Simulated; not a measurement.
# HO+ (singlet): from Hartree-Fock to the top rungs at distance O1–H2 = 1.926 Å, cc-pVTZ

How much of the correlation energy of HO+ (singlet) does each wave-function method recover here?

Method: cc-pVTZ, core rule «outside noble gas», up to 1 orbitals frozen; program: unnamed code, Gaussian basis.

To be run: UHF; CCSD(T) on RHF; CCSD(T) on UHF; BCCD(T) on RHF; CISD; CCSDT(Q) on RHF; CCSDT(Q) on UHF; CASSCF and MRCISD+Q, 2 electrons in 2 orbitals; CASSCF and NEVPT2, 2 electrons in 2 orbitals; CASSCF and MRCISD+Q, 6 electrons in 5 orbitals; CASSCF and NEVPT4(SD), 6 electrons in 5 orbitals; CASSCF and NEVPT2, 6 electrons in 5 orbitals.

14 further runs of the same task are left out: 1 for a mislabelled method, 3 for a known fault of the program, 8 that didn't finish, 2 set aside as unsound or not needed.

**1. The system**

The geometry derives from a PBE0/def2-TZVP stationary point (not a proven minimum). One bond is set to the value named and the two fragments are kept rigid.

2 atoms, charge 1, spin multiplicity 1.

Atoms are counted from 1 here; the program's logs count them from 0.

No contacts short enough for the rule that draws bonds.

Coordinates:

```tsv
atom	x (Å)	y (Å)	z (Å)
O1	0.0000	0.0000	0.0000
H2	0.0000	0.0000	1.9260
```

In the tables R marks a restricted determinant and U an unrestricted one; 'pair' is the active space of 2 electrons in 2 orbitals; 'valence' is the active space of 6 electrons in 5 orbitals; energies count from the table's Hartree-Fock row.

**2. UHF**

Contents of in.yaml:

```yaml
crystal:
  periodic: [false, false, false]
  atoms:
    - {symbol: O, position_ang: [0.000000, 0.000000, 0.000000]}
    - {symbol: H, position_ang: [0.000000, 0.000000, 1.926000]}
basis:
  gaussian: {orbitals: cc-pVTZ}
total_charge: 1
magnetization: {spin_polarized: true, initial_magnetization: 0}
hamiltonian: {xc: hf}
output: {orbitals: {seedname: orbitals}}
```

The run is started by

```console
> dft run in.yaml --threads 1 --pin off --events-out ev --progress --plain --max-ram 2393MiB
```

The program printed:

```text
Functional definition: HF
  name "HF"
  cite "Fock, Z. Phys. 61, 126 (1930) doi:10.1007/BF01340294"
  parent pbe
  exchange = exact_x
  correlation = 0
276 factors; their error is unknown
mean field evaluation 1: about -2032.0683 eV, gradient 2.1e1 eV
mean field evaluation 2: about -2033.5608 eV, gradient 9.7e0 eV
mean field evaluation 4: about -2033.8287 eV, gradient 3.5e-1 eV
mean field evaluation 8: about -2033.8378 eV, gradient 6.8e-4 eV
mean field evaluation 16: about -2035.9385 eV, gradient 3.6e0 eV
mean field evaluation 32: about -2035.2309 eV, gradient 2.4e-1 eV
mean field evaluation 64: about -2036.4454 eV, gradient 2.2e-1 eV
mean field evaluation 96: about -2032.0748 eV, gradient 6.9e0 eV
mean field evaluation 128: about -2034.1738 eV, gradient 9.3e0 eV
mean field evaluation 160: about -2036.4153 eV, gradient 1.6e0 eV
mean field -2036.45112677 eV, -74.8381985526 hartree, gradient 2.3e-5 eV, S^2 1.220221; 6 other end points of the search recorded, 0 dependent functions left out
reference -2036.45112677 eV, -74.8381985526 hartree; 4, 4 occupied and 40, 40 virtual orbitals, 276 factors
Total energy: -2036.45112677 eV, -74.8381985526 hartree
```

It took 0.91 s on 1 thread of Intel Xeon at 2.50GHz, shared host.

From the report: ⟨S²⟩ of the determinant 1.220 (pure singlet: 0.00). The determinant is far from a pure spin state, so its energy mixes those of several spin states (harmless only where they are near-degenerate, as at dissociation).

The unrestricted solution breaks the spin symmetry, so the restricted determinant is unstable here.

**3. CCSD(T) on RHF**

Contents of in.yaml:

```yaml
crystal:
  periodic: [false, false, false]
  atoms:
    - {symbol: O, position_ang: [0.000000, 0.000000, 0.000000]}
    - {symbol: H, position_ang: [0.000000, 0.000000, 1.926000]}
basis:
  gaussian: {orbitals: cc-pVTZ}
total_charge: 1
magnetization: {spin_polarized: false}
correlation: {method: ccsd_t, electrons: outside_noble_gas}
output: {forces: true}
```

The command is unchanged.

The program printed, shortened:

```text
Functional definition: HF
  name "HF"
  cite "Fock, Z. Phys. 61, 126 (1930) doi:10.1007/BF01340294"
  parent pbe
[...]
251 factors; integrals over basis functions are off by at most 1.0e-3 eV
[...]
mean field -2033.83776625 eV, -74.7421593251 hartree, gradient 1.6e-6 eV, S^2 0.000000; 3 other end points of the search recorded, 0 dependent functions left out; unrestricted orbitals would lower it
[...]
determinant -2033.83776625 eV, -74.7421593251 hartree, with singles and doubles -2039.47678469 eV, -74.9493894303 hartree
determinant -2031.62412871 eV, -74.6608096456 hartree, with singles and doubles -2037.52216928 eV, -74.8775586388 hartree
unrestricted determinant -2036.45112391 eV, -74.8381984474 hartree, S^2 1.2203
1 core orbitals not correlated: weight in the atoms' cores, before any rotation towards them, 1.000 or more for the frozen orbitals, at most 0.000 for the correlated occupied ones
reference -2033.83776625 eV, -74.7421593251 hartree; 3, 3 occupied and 40, 40 virtual orbitals, 251 factors
second order -4.79189297 eV of doubles, -0.00000000 eV of singles
cycle   1  -5.56596985 eV  change   -5.6e-1 eV  update   3.0e-2
[...]
cycle  17  -5.67692085 eV  change   -9.1e-7 eV  update   7.6e-7
perturbative correction -0.33295305 eV, -0.0122357988 hartree
[...]
Total energy: -2039.84764016 eV, -74.9630181173 hartree
Atom 0 at     0.000000     0.000000     0.000000 Å, force     0.000000    -0.000000     2.893491 eV/Å
Atom 1 at     0.000000     0.000000     1.926000 Å, force     0.000000     0.000000    -2.893491 eV/Å
Dipole moment:     0.000000     0.000000     1.008820 e Å
```

Run time: 2.3 s. Hardware: 1 thread of Intel Xeon at 2.50GHz, shared host.

From the report: correlation -6.0099 eV; T1 0.032; largest double amplitude 0.32.

**4. CCSD(T) on UHF**

Changes to in.yaml since step 3:

```diff
@@ -8,3 +8,3 @@
 total_charge: 1
-magnetization: {spin_polarized: false}
+magnetization: {spin_polarized: true, initial_magnetization: 0}
 correlation: {method: ccsd_t, electrons: outside_noble_gas}
```

Launched as before.

The program printed, shortened:

```text
Functional definition: HF
  name "HF"
  cite "Fock, Z. Phys. 61, 126 (1930) doi:10.1007/BF01340294"
  parent pbe
[...]
251 factors; integrals over basis functions are off by at most 1.0e-3 eV
[...]
mean field -2036.45112391 eV, -74.8381984475 hartree, gradient 5.3e-6 eV, S^2 1.220231; 23 other end points of the search recorded, 0 dependent functions left out
determinant -2036.45112391 eV, -74.8381984475 hartree, with singles and doubles -2041.38511521 eV, -75.0195192834 hartree
determinant -2035.24744983 eV, -74.7939642412 hartree, with singles and doubles -2039.84799304 eV, -74.9630310855 hartree
determinant -2034.54247990 eV, -74.7680570740 hartree, with singles and doubles -2037.94409152 eV, -74.8930639952 hartree
determinant -2033.83777028 eV, -74.7421594730 hartree, with singles and doubles -2039.40166053 eV, -74.9466286683 hartree
[...]
1 core orbitals not correlated: weight in the atoms' cores, before any rotation towards them, 1.000 or more for the frozen orbitals, at most 0.000 for the correlated occupied ones
reference -2036.42717886 eV, -74.8373184834 hartree; 3, 3 occupied and 40, 40 virtual orbitals, 251 factors
second order -4.18236996 eV of doubles, -0.00000000 eV of singles
cycle   1  -5.14668227 eV  change   -2.5e-6 eV  update   2.2e-6
[...]
cycle   6  -5.14669129 eV  change   -2.6e-6 eV  update   4.0e-7
perturbative correction -0.48104380 eV, -0.0176780336 hartree
WARN: the results are in doubt because among natural orbitals full CI differs from the method by +2.234 eV
[...]
Total energy: -2042.05491395 eV, -75.0441339332 hartree
Atom 0 at     0.000000     0.000000     0.000000 Å, force    -0.000000    -0.000000     2.778808 eV/Å
Atom 1 at     0.000000     0.000000     1.926000 Å, force    -0.000000     0.000000    -2.778808 eV/Å
Dipole moment:     0.000000     0.000000     0.823139 e Å
In doubt: among natural orbitals full CI differs from the method by +2.234 eV
```

Wall time 17 s (1 thread of Intel Xeon at 2.50GHz, shared host).

From the report: ⟨S²⟩ of the determinant 1.008 (pure singlet: 0.00); correlation -5.6277 eV; T1 0.041; largest double amplitude 0.33. The determinant is far from a pure spin state, so its energy mixes those of several spin states (harmless only where they are near-degenerate, as at dissociation). The program marks this result as in doubt; its last lines say why.

**5. BCCD(T) on RHF**

Contents of in.yaml:

```yaml
crystal:
  periodic: [false, false, false]
  atoms:
    - {symbol: O, position_ang: [0.000000, 0.000000, 0.000000]}
    - {symbol: H, position_ang: [0.000000, 0.000000, 1.926000]}
basis:
  gaussian: {orbitals: cc-pVTZ}
total_charge: 1
magnetization: {spin_polarized: false}
correlation: {method: bccd_t, electrons: outside_noble_gas}
```

Launched as before.

The program printed, shortened:

```text
Functional definition: HF
  name "HF"
  cite "Fock, Z. Phys. 61, 126 (1930) doi:10.1007/BF01340294"
  parent pbe
[...]
251 factors; integrals over basis functions are off by at most 1.0e-3 eV
[...]
mean field -2033.83776625 eV, -74.7421593251 hartree, gradient 1.6e-6 eV, S^2 0.000000; 3 other end points of the search recorded, 0 dependent functions left out; unrestricted orbitals would lower it
[...]
determinant -2033.83776625 eV, -74.7421593251 hartree, with singles and doubles -2039.47678469 eV, -74.9493894303 hartree
determinant -2031.62412871 eV, -74.6608096456 hartree, with singles and doubles -2037.52216928 eV, -74.8775586388 hartree
unrestricted determinant -2036.45112391 eV, -74.8381984474 hartree, S^2 1.2203
1 core orbitals not correlated: weight in the atoms' cores, before any rotation towards them, 1.000 or more for the frozen orbitals, at most 0.000 for the correlated occupied ones
reference -2033.83776625 eV, -74.7421593251 hartree; 3, 3 occupied and 40, 40 virtual orbitals, 251 factors
second order -4.79189297 eV of doubles, -0.00000000 eV of singles
cycle   1  -5.55897398 eV  change   -5.6e-1 eV  update   3.3e-2
[...]
cycle  15  -5.67424844 eV  change    8.5e-8 eV  update   2.6e-6
perturbative correction -0.33689116 eV, -0.0123805217 hartree
Total energy: -2039.84890585 eV, -74.9630646306 hartree
```

It took 1.8 s on 1 thread of Intel Xeon at 2.50GHz, shared host.

From the report: correlation -6.0111 eV; largest double amplitude 0.32.

**6. CISD**

Changes to in.yaml since step 5:

```diff
@@ -8,3 +8,2 @@
 total_charge: 1
-magnetization: {spin_polarized: false}
-correlation: {method: bccd_t, electrons: outside_noble_gas}
+correlation: {active_space: {ras: {orbitals: [3, 0, 40], electrons: 6, max_holes: 2, max_particles: 2}, fixed_orbitals: true}}
```

Launched as before.

The program printed:

```text
Functional definition: HF
  name "HF"
  cite "Fock, Z. Phys. 61, 126 (1930) doi:10.1007/BF01340294"
  parent pbe
  exchange = exact_x
  correlation = 0
251 factors; integrals over basis functions are off by at most 1.0e-3 eV
mean field evaluation 1: about -2032.0758 eV, gradient 3.0e1 eV
mean field evaluation 2: about -2032.0768 eV, gradient 3.0e1 eV
mean field evaluation 4: about -2033.8271 eV, gradient 1.3e0 eV
mean field evaluation 8: about -2033.8378 eV, gradient 4.1e-5 eV
mean field evaluation 16: about -2033.8378 eV, gradient 3.1e-6 eV
mean field -2033.83776625 eV, -74.7421593251 hartree, gradient 1.6e-6 eV, S^2 0.000000; 2 other end points of the search recorded, 0 dependent functions left out
reference -2033.83776625 eV, -74.7421593251 hartree; 4, 4 occupied and 40, 40 virtual orbitals, 251 factors
state -2039.20379846 eV, -74.9393573713 hartree
Total energy: -2039.20379846 eV, -74.9393573713 hartree
```

It took 1.9 s on 1 thread of Intel Xeon at 2.50GHz, shared host.

From the report: 5,279 determinants.

**7. CCSDT(Q) on RHF**

Changes to in.yaml since step 6:

```diff
@@ -8,2 +8,3 @@
 total_charge: 1
-correlation: {active_space: {ras: {orbitals: [3, 0, 40], electrons: 6, max_holes: 2, max_particles: 2}, fixed_orbitals: true}}
+magnetization: {spin_polarized: false}
+correlation: {method: ccsdt_q, electrons: outside_noble_gas}
```

Launched as before.

The program printed, shortened:

```text
Functional definition: HF
  name "HF"
  cite "Fock, Z. Phys. 61, 126 (1930) doi:10.1007/BF01340294"
  parent pbe
[...]
468 factors; integrals over basis functions are off by at most 2.3e-7 eV
[...]
mean field -2033.83776709 eV, -74.7421593560 hartree, gradient 1.6e-6 eV, S^2 0.000000; 3 other end points of the search recorded, 0 dependent functions left out; unrestricted orbitals would lower it
determinant -2033.83776709 eV, -74.7421593560 hartree, with singles and doubles -2039.47681034 eV, -74.9493903731 hartree
determinant -2031.62412911 eV, -74.6608096603 hartree, with singles and doubles -2037.52218008 eV, -74.8775590357 hartree
unrestricted determinant -2036.45112941 eV, -74.8381986496 hartree, S^2 1.2203
1 core orbitals not correlated: weight in the atoms' cores, before any rotation towards them, 1.000 or more for the frozen orbitals, at most 0.000 for the correlated occupied ones
reference -2033.83776709 eV, -74.7421593560 hartree; 3, 3 occupied and 40, 40 virtual orbitals, 468 factors
second order -4.79192173 eV of doubles, -0.00000000 eV of singles
cycle   1  -5.15473831 eV  change   -3.6e-1 eV  update   8.5e-2
[...]
cycle  29  -6.29472219 eV  change   -5.1e-8 eV  update   1.1e-7
perturbative correction -0.04599706 eV, -0.0016903608 hartree
WARN: these amplitudes may be one of several solutions (largest doubles amplitude 0.93, level shift 0.00 eV)
Total energy: -2040.17848634 eV, -74.9751764904 hartree
```

It took 11 s on 1 thread of Intel Xeon at 2.50GHz, shared host.

From the report: correlation -6.3407 eV; T1 0.039; largest double amplitude 0.93. The report flags that the cluster equations may have other roots.

**8. CCSDT(Q) on UHF**

Changes to in.yaml since step 7:

```diff
@@ -8,3 +8,3 @@
 total_charge: 1
-magnetization: {spin_polarized: false}
+magnetization: {spin_polarized: true, initial_magnetization: 0}
 correlation: {method: ccsdt_q, electrons: outside_noble_gas}
```

Launched as before.

The program printed, shortened:

```text
Functional definition: HF
  name "HF"
  cite "Fock, Z. Phys. 61, 126 (1930) doi:10.1007/BF01340294"
  parent pbe
[...]
468 factors; integrals over basis functions are off by at most 2.3e-7 eV
[...]
mean field -2036.45112941 eV, -74.8381986497 hartree, gradient 6.9e-6 eV, S^2 1.220249; 24 other end points of the search recorded, 0 dependent functions left out
determinant -2036.45112941 eV, -74.8381986497 hartree, with singles and doubles -2041.38511455 eV, -75.0195192591 hartree
determinant -2035.24745429 eV, -74.7939644047 hartree, with singles and doubles -2039.84799568 eV, -74.9630311824 hartree
determinant -2034.54249394 eV, -74.7680575899 hartree, with singles and doubles -2037.94415401 eV, -74.8930662916 hartree
determinant -2033.83777113 eV, -74.7421595042 hartree, with singles and doubles -2039.40167352 eV, -74.9466291458 hartree
[...]
determinant -2036.45112941 eV, -74.8381986497 hartree, with singles and doubles -2041.57024431 eV, -75.0263226524 hartree
determinant -2036.42717937 eV, -74.8373185018 hartree, with singles and doubles -2041.57386546 eV, -75.0264557272 hartree
determinant -2033.83788550 eV, -74.7421637074 hartree, with singles and doubles -2039.40500678 eV, -74.9467516408 hartree
1 core orbitals not correlated: weight in the atoms' cores, before any rotation towards them, 1.000 or more for the frozen orbitals, at most 0.000 for the correlated occupied ones
reference -2036.42717937 eV, -74.8373185018 hartree; 3, 3 occupied and 40, 40 virtual orbitals, 468 factors
second order -4.18238875 eV of doubles, -0.00000000 eV of singles
cycle   1  -4.50077354 eV  change   -3.2e-1 eV  update   8.3e-2
[...]
cycle  31  -6.14456378 eV  change    7.3e-8 eV  update   6.9e-8
perturbative correction -0.04635398 eV, -0.0017034773 hartree
WARN: the results are in doubt because among natural orbitals full CI differs from the method by +2.808 eV
Total energy: -2042.61809713 eV, -75.0648305331 hartree
In doubt: among natural orbitals full CI differs from the method by +2.808 eV
```

Run time: 48 s. Hardware: 1 thread of Intel Xeon at 2.50GHz, shared host; peak memory 0.26 GiB.

From the report: ⟨S²⟩ of the determinant 1.008 (pure singlet: 0.00); correlation -6.1909 eV; T1 0.053; largest double amplitude 0.93. The determinant is far from a pure spin state, so its energy mixes those of several spin states (harmless only where they are near-degenerate, as at dissociation). The program marks this result as in doubt; its last lines say why.

(Continued in part 2 of 2.)
